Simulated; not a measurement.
# SiH4O (singlet): correlated methods under varied settings at distance O1–H3 along a hydrogen transfer = 1.525 Å

Aim: run SiH4O (singlet) at one geometry under a spread of methods and options, and see what each costs and gives.

The runs use an electronic-structure code, Gaussian basis; the settings change from run to run.

6 further runs of the same task are left out: 2 for a mislabelled method, 4 that didn't finish.

## (1) The system

The geometry derives from fragments relaxed apart (PBE0/def2-TZVP) and kept rigid, so it is no stationary point. A hydrogen atom is moved between rigid fragments.

6 atoms, charge 0, spin multiplicity 1.

Atoms are counted from 1 here; the program's logs count them from 0.

Bond lengths: O1–H2 0.960 Å, H3–Si4 1.534 Å, Si4–H5 1.526 Å, Si4–H6 1.526 Å. Angles: H3–Si4–H5 113.7°, H3–Si4–H6 113.7°, H5–Si4–H6 91.2°.

Geometry (Å):

```xyz
6

O    -1.9661    0.0172    0.0000
H    -2.2154    0.9438    0.0000
H    -0.4411    0.0172    0.0000
Si    1.0929    0.0172    0.0000
H     1.7051   -0.8571    1.0900
H     1.7051   -0.8571   -1.0900
```

## (2) CCSDT on RHF/STO-3G

Input file in.yaml:

```yaml
crystal:
  periodic: [false, false, false]
  atoms:
    - {symbol: O, position_ang: [-1.966055, 0.017219, 0.000000]}
    - {symbol: H, position_ang: [-2.215365, 0.943795, 0.000000]}
    - {symbol: H, position_ang: [-0.441055, 0.017219, 0.000000]}
    - {symbol: Si, position_ang: [1.092945, 0.017219, 0.000000]}
    - {symbol: H, position_ang: [1.705125, -0.857065, 1.090012]}
    - {symbol: H, position_ang: [1.705125, -0.857065, -1.090012]}
basis:
  gaussian: {orbitals: STO-3G, point_charges: [{charge: 0.50, position_ang: [6.041, -0.652, 0.740]}]}
magnetization: {spin_polarized: false}
correlation: {method: ccsdt, electrons: all}
```

Run with:

```sh
> dft run in.yaml --threads 1 --pin off --events-out ev --progress --plain --max-ram 2393MiB
```

The program printed:

```text
Functional definition: HF
  name "HF"
  cite "Fock, Z. Phys. 61, 126 (1930) doi:10.1007/BF01340294"
  parent pbe
  exchange = exact_x
  correlation = 0
290 factors; integrals over basis functions are off by at most 5.5e-8 eV
mean field evaluation 1: about -9830.0529 eV, gradient 3.3e1 eV
mean field evaluation 2: about -9830.1087 eV, gradient 3.3e1 eV
mean field evaluation 4: about -9836.3973 eV, gradient 3.9e0 eV
mean field evaluation 8: about -9836.6014 eV, gradient 1.4e-1 eV
mean field evaluation 16: about -9836.5111 eV, gradient 1.8e0 eV
mean field -9836.60159394 eV, -361.4884410892 hartree, gradient 1.8e-6 eV, S^2 0.000000; 1 other end points of the search recorded, 0 dependent functions left out; unrestricted orbitals would lower it
mean field evaluation 32: about -9837.3602 eV, gradient 1.3e1 eV
unrestricted determinant -9839.71222692 eV, -361.6027547428 hartree, S^2 0.9734
reference -9836.60159394 eV, -361.4884410892 hartree; 13, 13 occupied and 5, 5 virtual orbitals, 290 factors
second order -3.58969753 eV of doubles, -0.00000000 eV of singles
cycle   1  -4.04362451 eV  change    -1.0e0 eV  update   1.4e-1
cycle   2  -4.60788258 eV  change   -5.6e-1 eV  update   9.7e-2
cycle   3  -4.92553536 eV  change   -3.2e-1 eV  update   7.5e-2
cycle   4  -5.13930888 eV  change   -2.1e-1 eV  update   5.8e-2
cycle   5  -5.75430754 eV  change   -6.1e-1 eV  update   4.6e-2
cycle   6  -5.71478354 eV  change    4.0e-2 eV  update   1.2e-2
cycle   7  -5.67556389 eV  change    3.9e-2 eV  update   7.6e-3
cycle   8  -5.71829508 eV  change   -4.3e-2 eV  update   3.9e-3
cycle   9  -5.72289765 eV  change   -4.6e-3 eV  update   1.4e-3
cycle  10  -5.71450915 eV  change    8.4e-3 eV  update   1.0e-3
cycle  11  -5.71490729 eV  change   -4.0e-4 eV  update   3.0e-4
cycle  12  -5.71463912 eV  change    2.7e-4 eV  update   1.2e-4
cycle  13  -5.71492566 eV  change   -2.9e-4 eV  update   7.3e-5
cycle  14  -5.71499484 eV  change   -6.9e-5 eV  update   2.7e-5
cycle  15  -5.71496794 eV  change    2.7e-5 eV  update   1.4e-5
cycle  16  -5.71496702 eV  change    9.1e-7 eV  update   6.9e-6
cycle  17  -5.71496814 eV  change   -1.1e-6 eV  update   4.1e-6
cycle  18  -5.71497100 eV  change   -2.9e-6 eV  update   3.4e-6
cycle  19  -5.71497203 eV  change   -1.0e-6 eV  update   2.9e-6
cycle  20  -5.71496966 eV  change    2.4e-6 eV  update   2.7e-6
cycle  21  -5.71496681 eV  change    2.9e-6 eV  update   2.4e-6
cycle  22  -5.71496784 eV  change   -1.0e-6 eV  update   2.1e-6
cycle  23  -5.71496895 eV  change   -1.1e-6 eV  update   2.0e-6
WARN: these amplitudes may be one of several solutions (largest doubles amplitude 0.61, level shift 3.13 eV)
Total energy: -9842.31656289 eV, -361.6984623244 hartree
```

It took 1.1 s on 1 thread of Arm Neoverse V2, shared host.

From the report: correlation -5.7150 eV; T1 0.037; largest double amplitude 0.61. The report flags that the cluster equations may have other roots.

## (3) CCSD on RHF/aug-cc-pVDZ

in.yaml, as its differences from that of step 2:

```diff
@@ -10,4 +10,5 @@
 basis:
-  gaussian: {orbitals: STO-3G, point_charges: [{charge: 0.50, position_ang: [6.041, -0.652, 0.740]}]}
+  gaussian: {orbitals: aug-cc-pVDZ, fitting: {mean_field: def2-universal-jkfit}}
 magnetization: {spin_polarized: false}
-correlation: {method: ccsdt, electrons: all}
+correlation: {method: ccsd, electrons: valence}
+scf: {lower_state_search: full}
```

Same command.

The program printed:

```text
Functional definition: HF
  name "HF"
  cite "Fock, Z. Phys. 61, 126 (1930) doi:10.1007/BF01340294"
  parent pbe
  exchange = exact_x
  correlation = 0
277 factors; integrals over basis functions are off by at most 3.8e-1 eV
mean field evaluation 1: about -9951.8125 eV, gradient 4.7e1 eV
mean field evaluation 2: about -9943.0721 eV, gradient 7.7e1 eV
mean field evaluation 4: about -9957.3322 eV, gradient 1.7e0 eV
mean field evaluation 8: about -9957.3713 eV, gradient 2.1e-3 eV
mean field evaluation 16: about -9957.3708 eV, gradient 1.7e-1 eV
mean field evaluation 32: about -9954.4668 eV, gradient 1.1e1 eV
mean field -9957.37133830 eV, -365.9266473339 hartree, gradient 1.5e-6 eV, S^2 0.000000; 1 other end points of the search recorded, 0 dependent functions left out; unrestricted orbitals would lower it
unrestricted determinant -9959.38031457 eV, -366.0004758499 hartree, S^2 0.9769
6 core orbitals not correlated: weight in the atoms' cores, before any rotation towards them, 1.000 or more for the frozen orbitals, at most 0.000 for the correlated occupied ones
reference -9957.37133830 eV, -365.9266473339 hartree; 7, 7 occupied and 73, 73 virtual orbitals, 277 factors
second order -9.85702541 eV of doubles, -0.00000000 eV of singles
cycle   1  -9.84366361 eV  change    1.3e-2 eV  update   1.8e-1
cycle   2  -10.29349755 eV  change   -4.5e-1 eV  update   1.2e-1
cycle   3  -10.56593251 eV  change   -2.7e-1 eV  update   6.0e-2
cycle   4  -10.61724832 eV  change   -5.1e-2 eV  update   3.3e-2
cycle   5  -10.60837887 eV  change    8.9e-3 eV  update   1.9e-2
cycle   6  -10.62768691 eV  change   -1.9e-2 eV  update   1.0e-2
cycle   7  -10.63159072 eV  change   -3.9e-3 eV  update   4.0e-3
cycle   8  -10.62854723 eV  change    3.0e-3 eV  update   2.1e-3
cycle   9  -10.62928455 eV  change   -7.4e-4 eV  update   1.2e-3
cycle  10  -10.63057863 eV  change   -1.3e-3 eV  update   4.8e-4
cycle  11  -10.62987783 eV  change    7.0e-4 eV  update   2.5e-4
cycle  12  -10.62973268 eV  change    1.5e-4 eV  update   1.0e-4
cycle  13  -10.62985247 eV  change   -1.2e-4 eV  update   5.9e-5
cycle  14  -10.62982893 eV  change    2.4e-5 eV  update   2.6e-5
cycle  15  -10.62983838 eV  change   -9.4e-6 eV  update   1.2e-5
Total energy: -9968.00117668 eV, -366.3172866891 hartree
```

It took 1.5 s on 1 thread of Arm Neoverse V2, shared host.

From the report: correlation -10.6298 eV; T1 0.051; largest double amplitude 0.25.

## (4) MRCISD+Q(relaxed)(8,5)/STO-3G

in.yaml, as its differences from that of step 3:

```diff
@@ -10,5 +10,3 @@
 basis:
-  gaussian: {orbitals: aug-cc-pVDZ, fitting: {mean_field: def2-universal-jkfit}}
-magnetization: {spin_polarized: false}
-correlation: {method: ccsd, electrons: valence}
-scf: {lower_state_search: full}
+  gaussian: {orbitals: STO-3G}
+correlation: {method: fic_mrcisd_q_relaxed, electrons: outside_noble_gas, active_space: {window: {electrons: 8, orbitals: 5}}}
```

The command is unchanged.

The program printed:

```text
Functional definition: HF
  name "HF"
  cite "Fock, Z. Phys. 61, 126 (1930) doi:10.1007/BF01340294"
  parent pbe
  exchange = exact_x
  correlation = 0
210 factors; integrals over basis functions are off by at most 4.0e-5 eV
mean field evaluation 1: about -9830.1341 eV, gradient 3.4e1 eV
mean field evaluation 2: about -9830.1970 eV, gradient 3.4e1 eV
mean field evaluation 4: about -9836.4411 eV, gradient 4.3e0 eV
mean field evaluation 8: about -9836.6584 eV, gradient 1.5e-1 eV
mean field evaluation 16: about -9836.6640 eV, gradient 4.8e-1 eV
mean field -9836.65866044 eV, -361.4905382445 hartree, gradient 1.5e-6 eV, S^2 0.000000; 1 other end points of the search recorded, 0 dependent functions left out; unrestricted orbitals would lower it
reference -9836.65866044 eV, -361.4905382445 hartree; 13, 13 occupied and 5, 5 virtual orbitals, 210 factors
state -9839.78646347 eV, -361.6054828855 hartree
contracted CI cycle   1: correlation 0.00000000 eV, 0.0000000000 hartree, residual 9.67e0 eV
contracted CI cycle   2: correlation -2.20084792 eV, -0.0808796693 hartree, residual 2.19e0 eV
contracted CI cycle   3: correlation -2.30110441 eV, -0.0845640274 hartree, residual 7.17e-1 eV
contracted CI cycle   4: correlation -2.31285591 eV, -0.0849958869 hartree, residual 3.47e-1 eV
contracted CI cycle   5: correlation -2.31565968 eV, -0.0850989236 hartree, residual 1.30e-1 eV
contracted CI cycle   6: correlation -2.31603435 eV, -0.0851126927 hartree, residual 5.60e-2 eV
contracted CI cycle   7: correlation -2.31611880 eV, -0.0851157961 hartree, residual 2.72e-2 eV
contracted CI cycle   8: correlation -2.31614178 eV, -0.0851166403 hartree, residual 1.20e-2 eV
contracted CI cycle   9: correlation -2.31614593 eV, -0.0851167929 hartree, residual 4.74e-3 eV
contracted CI cycle  10: correlation -2.31614649 eV, -0.0851168137 hartree, residual 1.87e-3 eV
contracted CI cycle  11: correlation -2.31614657 eV, -0.0851168165 hartree, residual 9.89e-4 eV
state -9839.78646347 eV, -361.6054828855 hartree; corrected -9842.24906770 eV, -361.6959819218 hartree
WARN: 1 active orbitals are nearly empty or full. The corrections depend on them more than the energy does, and are more stable in an active space without them
Total energy: -9842.24906770 eV, -361.6959819218 hartree
```

Run time: 0.6 s. Hardware: 1 thread of Arm Neoverse V2, shared host.

From the report: 17 determinants; active occupations 2.00, 2.00, 2.00, 1.41, 0.59. The report marks this result as in doubt.

## (5) BCCD on RHF/6-31G*

in.yaml, as its differences from that of step 4:

```diff
@@ -10,3 +10,6 @@
 basis:
-  gaussian: {orbitals: STO-3G}
-correlation: {method: fic_mrcisd_q_relaxed, electrons: outside_noble_gas, active_space: {window: {electrons: 8, orbitals: 5}}}
+  gaussian: {orbitals: "6-31G*"}
+magnetization: {spin_polarized: false}
+correlation: {method: bccd, electrons: valence}
+accuracy: high
+scf: {lower_state_search: full}
```

Launched as before.

The program printed:

```text
Functional definition: HF
  name "HF"
  cite "Fock, Z. Phys. 61, 126 (1930) doi:10.1007/BF01340294"
  parent pbe
  exchange = exact_x
  correlation = 0
807 factors; integrals over basis functions are off by at most 4.8e-9 eV
mean field evaluation 1: about -9950.8877 eV, gradient 4.5e1 eV
mean field evaluation 2: about -9950.8923 eV, gradient 4.5e1 eV
mean field evaluation 4: about -9955.7611 eV, gradient 5.6e0 eV
mean field evaluation 8: about -9955.9919 eV, gradient 4.1e-1 eV
mean field evaluation 16: about -9950.8890 eV, gradient 4.5e1 eV
mean field evaluation 32: about -9952.5329 eV, gradient 5.3e0 eV
mean field -9955.99401069 eV, -365.8760314776 hartree, gradient 1.9e-8 eV, S^2 0.000000; 1 other end points of the search recorded, 0 dependent functions left out; unrestricted orbitals would lower it
mean field evaluation 64: about -9958.2165 eV, gradient 1.4e-4 eV
unrestricted determinant -9958.21648924 eV, -365.9577060579 hartree, S^2 0.9760
6 core orbitals not correlated: weight in the atoms' cores, before any rotation towards them, 1.000 or more for the frozen orbitals, at most 0.000 for the correlated occupied ones
reference -9955.99401069 eV, -365.8760314776 hartree; 7, 7 occupied and 29, 29 virtual orbitals, 807 factors
second order -8.19047668 eV of doubles, -0.00000000 eV of singles
cycle   1  -8.28400019 eV  change   -9.4e-2 eV  update   1.6e-1
cycle   2  -8.66901184 eV  change   -3.9e-1 eV  update   1.2e-1
cycle   3  -8.97923669 eV  change   -3.1e-1 eV  update   6.3e-2
cycle   4  -9.03352717 eV  change   -5.4e-2 eV  update   3.1e-2
cycle   5  -9.02430951 eV  change    9.2e-3 eV  update   1.6e-2
cycle   6  -9.03747164 eV  change   -1.3e-2 eV  update   7.2e-3
cycle   7  -9.03462434 eV  change    2.8e-3 eV  update   3.0e-3
cycle   8  -9.03045753 eV  change    4.2e-3 eV  update   1.2e-3
cycle   9  -9.03076273 eV  change   -3.1e-4 eV  update   6.0e-4
cycle  10  -9.03133375 eV  change   -5.7e-4 eV  update   2.4e-4
cycle  11  -9.03087802 eV  change    4.6e-4 eV  update   1.1e-4
cycle  12  -9.03096282 eV  change   -8.5e-5 eV  update   5.1e-5
cycle  13  -9.03099729 eV  change   -3.4e-5 eV  update   2.2e-5
cycle  14  -9.03099084 eV  change    6.5e-6 eV  update   1.0e-5
cycle  15  -9.03099602 eV  change   -5.2e-6 eV  update   3.3e-6
cycle  16  -9.03099915 eV  change   -3.1e-6 eV  update   1.2e-6
cycle  17  -9.03099897 eV  change    1.8e-7 eV  update   4.0e-7
cycle  18  -9.03099877 eV  change    1.9e-7 eV  update   1.9e-7
cycle  19  -9.03099870 eV  change    7.7e-8 eV  update   9.6e-8
cycle  20  -9.03099884 eV  change   -1.5e-7 eV  update   1.3e-7
cycle  21  -9.03099907 eV  change   -2.2e-7 eV  update   1.4e-7
cycle  22  -9.03099898 eV  change    8.1e-8 eV  update   6.4e-8
cycle  23  -9.03099897 eV  change    1.3e-8 eV  update   3.5e-8
cycle  24  -9.03099899 eV  change   -1.8e-8 eV  update   1.4e-8
cycle  25  -9.03099898 eV  change    5.9e-9 eV  update   8.0e-9
cycle  26  -9.03099898 eV  change   6.5e-10 eV  update   4.7e-9
cycle  27  -9.03099898 eV  change  -9.0e-10 eV  update   2.7e-9
cycle  28  -9.03099898 eV  change    1.5e-9 eV  update   1.9e-9
cycle  29  -9.03099898 eV  change    4.5e-9 eV  update   1.3e-9
cycle  30  -9.03099898 eV  change   3.5e-10 eV  update  4.9e-10
Total energy: -9965.02500967 eV, -366.2079145686 hartree
```

Run time: 1.4 s. Hardware: 1 thread of Arm Neoverse V2, shared host.

From the report: correlation -9.0310 eV; largest double amplitude 0.32.

(Continued in part 2 of 2.)
